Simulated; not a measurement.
# C5H10O2: single points with varied inputs

How do the results and run time of C5H10O2 respond when the settings are drawn wide?

Program: an electronic-structure code, Gaussian basis. Level of theory: the settings change from run to run. These are calculated values, not measurements.

### Step 1. The geometry

An earlier PBE0-D4 in a triple-zeta def2 set relaxation fixed the geometry.

SMILES `CCCCC(=O)O`, 17 atoms, charge 0, spin multiplicity 1.

Atoms are counted from 1 here; the program's logs count them from 0.

Bond lengths: C1–C2 1.518 Å, C1–H8 1.093 Å, C1–H9 1.092 Å, C1–H10 1.094 Å, C2–C3 1.521 Å, C2–H11 1.094 Å, C2–H12 1.097 Å, C3–C4 1.517 Å, C3–H13 1.095 Å, C3–H14 1.094 Å, C4–C5 1.502 Å, C4–H15 1.094 Å, C4–H16 1.096 Å, C5–O6 1.201 Å, C5–O7 1.346 Å, O7–H17 0.968 Å. Angles: C2–C1–H8 110.9°, C2–C1–H9 111.5°, C2–C1–H10 111.2°, H8–C1–H9 107.7°, H8–C1–H10 107.6°, H9–C1–H10 107.7°, C1–C2–C3 112.5°, C1–C2–H11 109.6°, C1–C2–H12 109.7°, C3–C2–H11 109.1°, C3–C2–H12 109.1°, H11–C2–H12 106.6°, C2–C3–C4 113.4°, C2–C3–H13 109.4°, C2–C3–H14 109.4°, C4–C3–H13 108.7°, C4–C3–H14 109.0°, H13–C3–H14 106.8° and more.

### Step 2. PBE-QIDH/def2-mTZVPP

This run has multiplicity 3, atoms shaken by 0.15 Å, relativity set to scalar.

Input file in.yaml:

```yaml
crystal:
  periodic: [false, false, false]
  atoms:
    - {symbol: C, position_ang: [-1.194551, -0.738924, 1.851067]}
    - {symbol: C, position_ang: [-0.607764, 0.108548, 0.781741]}
    - {symbol: C, position_ang: [-0.315471, -0.890806, -0.307023]}
    - {symbol: C, position_ang: [0.221478, 0.118633, -1.538925]}
    - {symbol: C, position_ang: [1.684425, 1.095091, -1.189062]}
    - {symbol: O, position_ang: [2.231076, 0.584891, 0.037501]}
    - {symbol: O, position_ang: [2.196649, 1.801597, -1.877457]}
    - {symbol: H, position_ang: [-0.579540, -1.513309, 2.478891]}
    - {symbol: H, position_ang: [-1.464064, -0.062960, 2.854396]}
    - {symbol: H, position_ang: [-2.218909, -1.282689, 1.352406]}
    - {symbol: H, position_ang: [0.102139, 0.427153, 0.979434]}
    - {symbol: H, position_ang: [-1.503862, 0.922707, 0.324428]}
    - {symbol: H, position_ang: [-0.923323, -1.569425, -0.586914]}
    - {symbol: H, position_ang: [0.430359, -1.553924, 0.207629]}
    - {symbol: H, position_ang: [-0.097921, 1.072647, -1.684376]}
    - {symbol: H, position_ang: [0.497103, -0.390059, -2.321265]}
    - {symbol: H, position_ang: [3.098336, 2.175747, -1.744025]}
basis:
  gaussian: {orbitals: def2-mTZVPP}
magnetization: {spin_polarized: true, initial_magnetization: 2}
hamiltonian: {xc: {name: PBE-QIDH}, pseudopotentials: {relativity: scalar}}
output: {forces: true}
```

Started as:

```console
> dft run in.yaml --threads 2 --pin off --events-out ev --progress --plain --max-ram 32768MiB --backend cpu
```

The program printed, cut to the lines that bear on the results:

```text
Functional definition: PBE-QIDH
  name "PBE-QIDH"
  cite "Brémond, Sancho-García, Pérez-Jiménez & Adamo, J. Chem. Phys. 141, 031101 (2014) doi:10.1063/1.4890314"
  cite "Perdew, Burke & Ernzerhof, Phys. Rev. Lett. 77, 3865 (1996) doi:10.1103/PhysRevLett.77.3865"
[...]
1783 factors; integrals over basis functions are off by at most 1.1e-3 eV
[...]
mean field -9411.32183076 eV, -345.8596980574 hartree, gradient 6.1e-6 eV, S^2 2.011974; 2 other end points of the search recorded, 0 dependent functions left out
7 core orbitals not correlated: weight in the atoms' cores, before any rotation towards them, 1.000 or more for the frozen orbitals, at most 0.000 for the correlated occupied ones
reference -9411.32184266 eV, -345.8596984947 hartree; 22, 20 occupied and 164, 166 virtual orbitals, 1783 factors
second order -33.71212996 eV of doubles, -0.00000000 eV of singles
[...]
Total energy: -9422.55921931 eV, -346.2726644697 hartree
Relativity: scalar
Atom 0 at    -1.194551    -0.738924     1.851067 Å, force    -3.607085    -0.337865     4.292050 eV/Å
Atom 1 at    -0.607764     0.108548     0.781741 Å, force   -24.127928    -9.559933    -7.344672 eV/Å
Atom 2 at    -0.315471    -0.890806    -0.307023 Å, force     7.077034     7.059501     0.530759 eV/Å
Atom 3 at     0.221478     0.118633    -1.538925 Å, force     3.569058    -1.069542     5.776911 eV/Å
Atom 4 at     1.684425     1.095091    -1.189062 Å, force   -11.500554   -14.172092    16.922056 eV/Å
Atom 5 at     2.231076     0.584891     0.037501 Å, force    -0.047676     0.398123    -2.211073 eV/Å
Atom 6 at     2.196649     1.801597    -1.877457 Å, force    10.774195    13.255707   -13.654794 eV/Å
Atom 7 at    -0.579540    -1.513309     2.478891 Å, force    -0.598897     1.107202    -2.274511 eV/Å
Atom 8 at    -1.464064    -0.062960     2.854396 Å, force    -0.120775    -1.561560    -2.855660 eV/Å
Atom 9 at    -2.218909    -1.282689     1.352406 Å, force     2.950154     1.495931     2.132328 eV/Å
Atom 10 at     0.102139     0.427153     0.979434 Å, force    20.750453    10.507011     5.952759 eV/Å
Atom 11 at    -1.503862     0.922707     0.324428 Å, force     3.012806    -2.243265     1.814639 eV/Å
Atom 12 at    -0.923323    -1.569425    -0.586914 Å, force    -5.486863    -3.833107    -2.393188 eV/Å
Atom 13 at     0.430359    -1.553924     0.207629 Å, force     0.443246     0.896705    -1.233784 eV/Å
Atom 14 at    -0.097921     1.072647    -1.684376 Å, force    -3.118470     1.808869    -0.516250 eV/Å
Atom 15 at     0.497103    -0.390059    -2.321265 Å, force     0.958767    -2.742053    -4.827334 eV/Å
Atom 16 at     3.098336     2.175747    -1.744025 Å, force    -0.927465    -1.009632    -0.110236 eV/Å
Dipole moment:     0.248542     0.166805    -0.316206 e Å
```

It took 46 s on 2 threads of AMD EPYC 7R13, shared host; peak memory 1.1 GiB.

Largest force 26.972 eV/Å, dipole 2.09 D, ⟨S²⟩ 2.012.

### Step 3. HF/STO-3G

Set apart from the defaults: a grid of angular degree 47, finite nuclei.

Input file in.yaml:

```yaml
crystal:
  periodic: [false, false, false]
  atoms:
    - {symbol: C, position_ang: [-1.433276, -0.748187, 1.927424]}
    - {symbol: C, position_ang: [-0.822368, 0.108714, 0.833092]}
    - {symbol: C, position_ang: [-0.271533, -0.719675, -0.317013]}
    - {symbol: C, position_ang: [0.350766, 0.118245, -1.417909]}
    - {symbol: C, position_ang: [1.653075, 0.753376, -1.022001]}
    - {symbol: O, position_ang: [2.324813, 0.455948, -0.071745]}
    - {symbol: O, position_ang: [2.023202, 1.711412, -1.891340]}
    - {symbol: H, position_ang: [-0.689014, -1.425866, 2.354314]}
    - {symbol: H, position_ang: [-1.830169, -0.136569, 2.740605]}
    - {symbol: H, position_ang: [-2.253503, -1.359845, 1.540413]}
    - {symbol: H, position_ang: [-0.017376, 0.719767, 1.252555]}
    - {symbol: H, position_ang: [-1.575205, 0.805936, 0.446003]}
    - {symbol: H, position_ang: [-1.077165, -1.322827, -0.748644]}
    - {symbol: H, position_ang: [0.477778, -1.419657, 0.064606]}
    - {symbol: H, position_ang: [-0.325992, 0.906232, -1.761497]}
    - {symbol: H, position_ang: [0.567862, -0.490914, -2.302857]}
    - {symbol: H, position_ang: [2.879105, 2.043412, -1.585804]}
basis:
  gaussian: {orbitals: STO-3G, final_grid: {core_spheres: 20, valence_spheres: 16, degree: 47}, nuclear_model: gaussian}
hamiltonian: {xc: {name: HF}}
output: {forces: true}
```

The command is unchanged.

The program printed, cut to the lines that bear on the results:

```text
Functional definition: HF
  name "HF"
  cite "Fock, Z. Phys. 61, 126 (1930) doi:10.1007/BF01340294"
  parent pbe
[...]
649 factors; integrals over basis functions are off by at most 3.9e-5 eV
[...]
mean field -9266.66974691 eV, -340.5438320245 hartree, gradient 1.2e-5 eV, S^2 0.000000; 0 other end points of the search recorded, 0 dependent functions left out
[...]
reference -9266.66974691 eV, -340.5438320245 hartree; 28, 28 occupied and 17, 17 virtual orbitals, 649 factors
Total energy: -9266.66974691 eV, -340.5438320245 hartree
Atom 0 at    -1.433276    -0.748187     1.927424 Å, force    -0.525420    -0.851646     0.936207 eV/Å
Atom 1 at    -0.822368     0.108714     0.833092 Å, force    -0.021967     1.485404     0.057516 eV/Å
Atom 2 at    -0.271533    -0.719675    -0.317013 Å, force    -0.151138    -1.520948    -0.079972 eV/Å
[...]
Atom 7 at    -0.689014    -1.425866     2.354314 Å, force    -0.191263     0.214809    -0.146342 eV/Å
Atom 8 at    -1.830169    -0.136569     2.740605 Å, force     0.126495    -0.080742    -0.251965 eV/Å
Atom 9 at    -2.253503    -1.359845     1.540413 Å, force     0.258413     0.218187     0.073396 eV/Å
Atom 10 at    -0.017376     0.719767     1.252555 Å, force    -0.202264    -0.176658    -0.056874 eV/Å
Atom 11 at    -1.575205     0.805936     0.446003 Å, force     0.206264    -0.247895     0.141224 eV/Å
Atom 12 at    -1.077165    -1.322827    -0.748644 Å, force     0.206061     0.182321     0.122837 eV/Å
Atom 13 at     0.477778    -1.419657     0.064606 Å, force    -0.162498     0.186581    -0.092632 eV/Å
Atom 14 at    -0.325992     0.906232    -1.761497 Å, force     0.082800    -0.199786     0.199534 eV/Å
Atom 15 at     0.567862    -0.490914    -2.302857 Å, force    -0.186481    -0.015502     0.283310 eV/Å
Atom 16 at     2.879105     2.043412    -1.585804 Å, force     1.196164     0.434384     0.485050 eV/Å
Dipole moment:    -0.083124     0.039965    -0.132467 e Å
```

Run time: 0.65 s. Hardware: 2 threads of AMD EPYC 7R13, shared host.

Largest force 2.652 eV/Å, dipole 0.78 D.

### Step 4. B3LYP5/STO-3G

Set apart from the defaults: the search for lower states set to light.

in.yaml: that of step 3 with these lines changed.

```diff
@@ -21,4 +21,4 @@
 basis:
-  gaussian: {orbitals: STO-3G, final_grid: {core_spheres: 20, valence_spheres: 16, degree: 47}, nuclear_model: gaussian}
-hamiltonian: {xc: {name: HF}}
-output: {forces: true}
+  gaussian: {orbitals: STO-3G}
+hamiltonian: {xc: {name: B3LYP5}}
+scf: {lower_state_search: light}
```

Same command.

The program printed, cut to the lines that bear on the results:

```text
Functional definition: B3LYP5
  name "B3LYP5"
  cite "Stephens, Devlin, Chabalowski & Frisch, J. Phys. Chem. 98, 11623 (1994) doi:10.1021/j100096a001"
  cite "Becke, Phys. Rev. A 38, 3098 (1988) doi:10.1103/PhysRevA.38.3098"
  cite "Lee, Yang & Parr, Phys. Rev. B 37, 785 (1988) doi:10.1103/PhysRevB.37.785"
  cite "Vosko, Wilk & Nusair, Can. J. Phys. 58, 1200 (1980) doi:10.1139/p80-159"
[...]
649 factors; integrals over basis functions are off by at most 3.9e-5 eV
[...]
mean field -9315.24108134 eV, -342.3287956422 hartree, gradient 2.0e-5 eV, S^2 0.000000; 0 other end points of the search recorded, 0 dependent functions left out
reference -9315.24130586 eV, -342.3288038930 hartree; 28, 28 occupied and 17, 17 virtual orbitals, 649 factors
Total energy: -9315.24130586 eV, -342.3288038930 hartree
```

It took 0.9 s on 2 threads of AMD EPYC 7R13, shared host.

### Step 5. PBE-QIDH/6-31++G**

This run has atoms shaken by 0.08 Å.

Input file in.yaml:

```yaml
crystal:
  periodic: [false, false, false]
  atoms:
    - {symbol: C, position_ang: [-1.506775, -0.915787, 1.852019]}
    - {symbol: C, position_ang: [-0.961098, 0.130739, 0.811783]}
    - {symbol: C, position_ang: [-0.204382, -0.820966, -0.308745]}
    - {symbol: C, position_ang: [0.319409, 0.042757, -1.387718]}
    - {symbol: C, position_ang: [1.547843, 0.722858, -0.962626]}
    - {symbol: O, position_ang: [2.381765, 0.406024, 0.026064]}
    - {symbol: O, position_ang: [2.036684, 1.739976, -1.929756]}
    - {symbol: H, position_ang: [-0.585707, -1.406303, 2.235577]}
    - {symbol: H, position_ang: [-1.866564, -0.086817, 2.712286]}
    - {symbol: H, position_ang: [-2.363585, -1.312792, 1.435055]}
    - {symbol: H, position_ang: [0.055420, 0.757296, 1.150034]}
    - {symbol: H, position_ang: [-1.411148, 0.887057, 0.558170]}
    - {symbol: H, position_ang: [-1.232612, -1.351192, -0.745820]}
    - {symbol: H, position_ang: [0.508040, -1.318541, 0.191026]}
    - {symbol: H, position_ang: [-0.415235, 0.813326, -1.699681]}
    - {symbol: H, position_ang: [0.657676, -0.456866, -2.344994]}
    - {symbol: H, position_ang: [2.813751, 2.078178, -1.499345]}
basis:
  gaussian: {orbitals: "6-31++G**"}
hamiltonian: {xc: {name: PBE-QIDH}}
```

The command is unchanged.

The program printed, cut to the lines that bear on the results:

```text
Functional definition: PBE-QIDH
  name "PBE-QIDH"
  cite "Brémond, Sancho-García, Pérez-Jiménez & Adamo, J. Chem. Phys. 141, 031101 (2014) doi:10.1063/1.4890314"
  cite "Perdew, Burke & Ernzerhof, Phys. Rev. Lett. 77, 3865 (1996) doi:10.1103/PhysRevLett.77.3865"
[...]
1748 factors; integrals over basis functions are off by at most 8.5e-4 eV
[...]
mean field -9413.52172709 eV, -345.9405427562 hartree, gradient 2.1e-6 eV, S^2 0.000000; 0 other end points of the search recorded, 0 dependent functions left out
7 core orbitals not correlated: weight in the atoms' cores, before any rotation towards them, 1.000 or more for the frozen orbitals, at most 0.000 for the correlated occupied ones
reference -9413.52176259 eV, -345.9405440609 hartree; 21, 21 occupied and 165, 165 virtual orbitals, 1748 factors
second order -34.41822573 eV of doubles, -0.00000000 eV of singles
Total energy: -9424.99450450 eV, -346.3621595497 hartree
```

Wall time 7.5 s (2 threads of AMD EPYC 7R13, shared host); peak memory 0.59 GiB.

### Step 6. SVWN5/cc-pVTZ

Set apart from the defaults: atoms shaken by 0.03 Å, density fitting with def2-universal-jkfit.

Input file in.yaml:

```yaml
crystal:
  periodic: [false, false, false]
  atoms:
    - {symbol: C, position_ang: [-1.430484, -0.800319, 1.865959]}
    - {symbol: C, position_ang: [-0.911726, 0.109575, 0.860750]}
    - {symbol: C, position_ang: [-0.330918, -0.698449, -0.289333]}
    - {symbol: C, position_ang: [0.334119, 0.148636, -1.460251]}
    - {symbol: C, position_ang: [1.673768, 0.756196, -0.974027]}
    - {symbol: O, position_ang: [2.329600, 0.405627, -0.127632]}
    - {symbol: O, position_ang: [2.022611, 1.721624, -1.903262]}
    - {symbol: H, position_ang: [-0.714391, -1.450347, 2.333102]}
    - {symbol: H, position_ang: [-1.804345, -0.138321, 2.712933]}
    - {symbol: H, position_ang: [-2.268985, -1.319883, 1.531919]}
    - {symbol: H, position_ang: [0.037227, 0.709809, 1.240093]}
    - {symbol: H, position_ang: [-1.566934, 0.840473, 0.462102]}
    - {symbol: H, position_ang: [-1.045719, -1.312689, -0.734280]}
    - {symbol: H, position_ang: [0.495974, -1.472542, 0.049616]}
    - {symbol: H, position_ang: [-0.321566, 0.959518, -1.740965]}
    - {symbol: H, position_ang: [0.578716, -0.458650, -2.356827]}
    - {symbol: H, position_ang: [2.924940, 2.018955, -1.560762]}
basis:
  gaussian: {orbitals: cc-pVTZ, fitting: {mean_field: def2-universal-jkfit}}
hamiltonian: {xc: {name: SVWN5}}
```

Started as:

```console
> dft run in.yaml --threads 2 --pin off --events-out ev --progress --plain --max-ram 32768MiB --backend cuda --devices 0, --max-vram 18GiB
```

The program printed:

```text
Functional definition: SVWN5
  name "SVWN5"
  cite "Dirac, Proc. Camb. Phil. Soc. 26, 376 (1930) doi:10.1017/S0305004100016108"
  cite "Slater, Phys. Rev. 81, 385 (1951) doi:10.1103/PhysRev.81.385"
  cite "Vosko, Wilk & Nusair, Can. J. Phys. 58, 1200 (1980) doi:10.1139/p80-159"
  exchange = slater_x
  correlation = vwn5_c
709 factors; integrals over basis functions are off by at most 9.6e-1 eV
mean field evaluation 1: about -9344.3588 eV, gradient 1.0e2 eV
mean field evaluation 2: about -9300.4337 eV, gradient 1.7e2 eV
mean field evaluation 4: about -9365.8051 eV, gradient 2.3e1 eV
mean field evaluation 8: about -9366.6969 eV, gradient 3.8e-1 eV
mean field evaluation 16: about -9366.6991 eV, gradient 2.8e-4 eV
mean field -9366.69906830 eV, -344.2198417833 hartree, gradient 3.0e-5 eV, S^2 0.000000; 0 other end points of the search recorded, 0 dependent functions left out
reference -9366.69911044 eV, -344.2198433320 hartree; 28, 28 occupied and 322, 322 virtual orbitals, 709 factors
Total energy: -9366.69911044 eV, -344.2198433320 hartree
```

Wall time 2.4 s (1 × H100 (card shared with other runs) with 2 threads of AMD EPYC 7R13, shared host); peak host memory 0.79 GiB.

### Step 7. PBE0/cc-pVTZ-DK

This run has charge -1, multiplicity 2, coordinates scaled by 1.05, D4 dispersion, the search for lower states set to off.

Input file in.yaml:

```yaml
crystal:
  periodic: [false, false, false]
  atoms:
    - {symbol: C, position_ang: [-1.504939, -0.785596, 2.023795]}
    - {symbol: C, position_ang: [-0.863486, 0.114150, 0.874747]}
    - {symbol: C, position_ang: [-0.285109, -0.755659, -0.332864]}
    - {symbol: C, position_ang: [0.368304, 0.124158, -1.488805]}
    - {symbol: C, position_ang: [1.735728, 0.791045, -1.073101]}
    - {symbol: O, position_ang: [2.441054, 0.478745, -0.075332]}
    - {symbol: O, position_ang: [2.124362, 1.796982, -1.985907]}
    - {symbol: H, position_ang: [-0.723465, -1.497160, 2.472029]}
    - {symbol: H, position_ang: [-1.921677, -0.143398, 2.877635]}
    - {symbol: H, position_ang: [-2.366178, -1.427837, 1.617433]}
    - {symbol: H, position_ang: [-0.018245, 0.755755, 1.315182]}
    - {symbol: H, position_ang: [-1.653965, 0.846233, 0.468303]}
    - {symbol: H, position_ang: [-1.131023, -1.388969, -0.786076]}
    - {symbol: H, position_ang: [0.501667, -1.490640, 0.067836]}
    - {symbol: H, position_ang: [-0.342291, 0.951544, -1.849571]}
    - {symbol: H, position_ang: [0.596255, -0.515459, -2.418000]}
    - {symbol: H, position_ang: [3.023061, 2.145582, -1.665094]}
basis:
  gaussian: {orbitals: cc-pVTZ-DK}
total_charge: -1
magnetization: {spin_polarized: true, initial_magnetization: 1}
hamiltonian: {xc: {name: PBE0}, dispersion: d4}
scf: {lower_state_search: off}
output: {forces: true}
```

Launched as before.

The program printed, cut to the lines that bear on the results:

```text
Functional definition: PBE0
  name "PBE0"
  cite "Adamo & Barone, J. Chem. Phys. 110, 6158 (1999) doi:10.1063/1.478522"
  cite "Perdew, Burke & Ernzerhof, Phys. Rev. Lett. 77, 3865 (1996) doi:10.1103/PhysRevLett.77.3865"
  parent pbe
[...]
1804 factors; their error is unknown
[...]
mean field -9437.82369802 eV, -346.8336237157 hartree, gradient 2.3e-6 eV, S^2 0.754962; 0 other end points of the search recorded, 0 dependent functions left out
[...]
reference -9437.82373704 eV, -346.8336251494 hartree; 29, 28 occupied and 321, 322 virtual orbitals, 1804 factors
Total energy: -9438.12728756 eV, -346.8447804254 hartree
Relativity: scalar
Atom 0 at    -1.504939    -0.785596     2.023795 Å, force     0.066498     0.047704    -0.137727 eV/Å
Atom 1 at    -0.863486     0.114150     0.874747 Å, force     0.259425    -0.002894    -0.076985 eV/Å
[...]
Atom 9 at    -2.366178    -1.427837     1.617433 Å, force     1.107229     0.840768     0.512137 eV/Å
Atom 10 at    -0.018245     0.755755     1.315182 Å, force    -1.068432    -1.017625    -0.661487 eV/Å
Atom 11 at    -1.653965     0.846233     0.468303 Å, force     1.008064    -1.057490     0.534699 eV/Å
Atom 12 at    -1.131023    -1.388969    -0.786076 Å, force     1.035706     0.807129     0.595136 eV/Å
Atom 13 at     0.501667    -1.490640     0.067836 Å, force    -1.014261     1.141179    -0.526297 eV/Å
Atom 14 at    -0.342291     0.951544    -1.849571 Å, force     0.571077    -1.112986     0.422603 eV/Å
Atom 15 at     0.596255    -0.515459    -2.418000 Å, force    -0.742538    -0.043252     0.455165 eV/Å
Atom 16 at     3.023061     2.145582    -1.665094 Å, force    -2.139928    -1.154421    -0.447089 eV/Å
Dipole moment:    -0.702694    -0.089630     0.324716 e Å
Checks for a lower state left out: stability, starts, cluster_reference, orbital_swaps, neighbouring_geometries, increment
```

It took 5 s on 1 × H100 (card shared with other runs) with 2 threads of AMD EPYC 7R13, shared host; peak host memory 0.96 GiB.

Largest force 3.051 eV/Å, ⟨S²⟩ 0.755.

### Step 8. rPW86-PBE/pcseg-2

This run has multiplicity 3, atoms shaken by 0.15 Å, a grid of angular degree 11, rVV10 dispersion, relativity set to none.

Input file in.yaml:

```yaml
crystal:
  periodic: [false, false, false]
  atoms:
    - {symbol: C, position_ang: [-1.547555, -0.774581, 1.850842]}
    - {symbol: C, position_ang: [-0.899859, 0.096226, 0.838390]}
    - {symbol: C, position_ang: [-0.093510, -0.830634, -0.214505]}
    - {symbol: C, position_ang: [0.433974, 0.282933, -1.457751]}
    - {symbol: C, position_ang: [1.410571, 0.699297, -0.968571]}
    - {symbol: O, position_ang: [2.192680, 0.491570, -0.133275]}
    - {symbol: O, position_ang: [1.916702, 1.647798, -2.119568]}
    - {symbol: H, position_ang: [-0.481839, -1.527430, 2.344820]}
    - {symbol: H, position_ang: [-1.683925, 0.025211, 2.770923]}
    - {symbol: H, position_ang: [-2.149783, -1.290117, 1.356379]}
    - {symbol: H, position_ang: [-0.080355, 0.543850, 1.481998]}
    - {symbol: H, position_ang: [-1.535141, 0.973163, 0.529332]}
    - {symbol: H, position_ang: [-0.953003, -1.256329, -0.590804]}
    - {symbol: H, position_ang: [0.349174, -1.243375, 0.019474]}
    - {symbol: H, position_ang: [-0.024805, 0.951913, -1.791211]}
    - {symbol: H, position_ang: [0.411801, -0.617790, -2.528910]}
    - {symbol: H, position_ang: [2.996513, 2.095521, -1.716473]}
basis:
  gaussian: {orbitals: pcseg-2, final_grid: {core_spheres: 5, valence_spheres: 4, degree: 11}}
magnetization: {spin_polarized: true, initial_magnetization: 2}
hamiltonian: {xc: {name: rPW86-PBE}, dispersion: rvv10, pseudopotentials: {relativity: none}}
```

Launched as before.

The program printed, cut to the lines that bear on the results:

```text
Functional definition: rPW86-PBE+rVV10
  name "rPW86-PBE+rVV10"
  cite "Murray, Lee & Langreth, J. Chem. Theory Comput. 5, 2754 (2009) doi:10.1021/ct900365q"
  cite "Perdew, Burke & Ernzerhof, Phys. Rev. Lett. 77, 3865 (1996) doi:10.1103/PhysRevLett.77.3865"
  cite "Vydrov & Van Voorhis, J. Chem. Phys. 133, 244103 (2010) doi:10.1063/1.3521275"
  cite "Sabatini, Gorni & de Gironcoli, Phys. Rev. B 87, 041108(R) (2013) doi:10.1103/PhysRevB.87.041108"
  parent "pbe"
[...]
1628 factors; their error is unknown
[...]
mean field -9438.84708450 eV, -346.8712324750 hartree, gradient 2.5e-5 eV, S^2 2.006602; 8 other end points of the search recorded, 0 dependent functions left out
reference -9438.84725003 eV, -346.8712385583 hartree; 29, 27 occupied and 321, 323 virtual orbitals, 1628 factors
Total energy: -9438.84725003 eV, -346.8712385583 hartree
```

Wall time 31 s (1 × H100 (card shared with other runs) with 2 threads of AMD EPYC 7R13, shared host); peak host memory 0.97 GiB.

⟨S²⟩ 2.007.

(Part 1 of 2 ends here.)
